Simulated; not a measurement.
According to LDA (plane waves, PAW), Bi in the A7 (α-As type) structure (R-3m) relaxes to a = 4.493 Å, c = 11.498 Å.

Electronic character: no gap, with almost no states at the Fermi level (zero-gap or semimetallic).

The bulk modulus is 41.3 GPa. The relaxed-ion elastic constants in GPa are C11 = 77.9, C12 = 33.6, C13 = 30.4, C14 = -7.2, C33 = 47.0, C44 = 12.8. The elastic constants imply a Debye temperature near 125 K.

Measured, for comparison: V (Å³/atom) 35.13 [static lattice; 0 K; as given in K. Lejaeghere, V. Van Speybroeck, G. Van Oost et al., Critical reviews in solid state and materials sciences (2013), arXiv:1204.2733] against 33.50; B₀ (GPa) 32.1 [static lattice; 0 K; as given in K. Lejaeghere, V. Van Speybroeck, G. Van Oost et al., Critical reviews in solid state and materials sciences (2013), arXiv:1204.2733] against 41.3; C11 (GPa) 69.3 [0 K or low temperature; 4 K; as given in B. Arnaud, S. Lebègue, G. Raffy, Physical review. B. (2016), arXiv:1602.08959] against 77.9. The calculation is for a static lattice.

The LDA relaxation kept the symmetry of its start. As this level gives no gap, shear constants depend on the k-mesh and smearing (Fermi–Dirac, 0.1 eV here). Axis ratios of metals converge slowly with the k-mesh, so a and c are less sure than the volume. Scalar-relativistic: spin–orbit coupling is off unless named, which matters more the heavier the elements.

Potentials: the later of the program's two PAW sets.
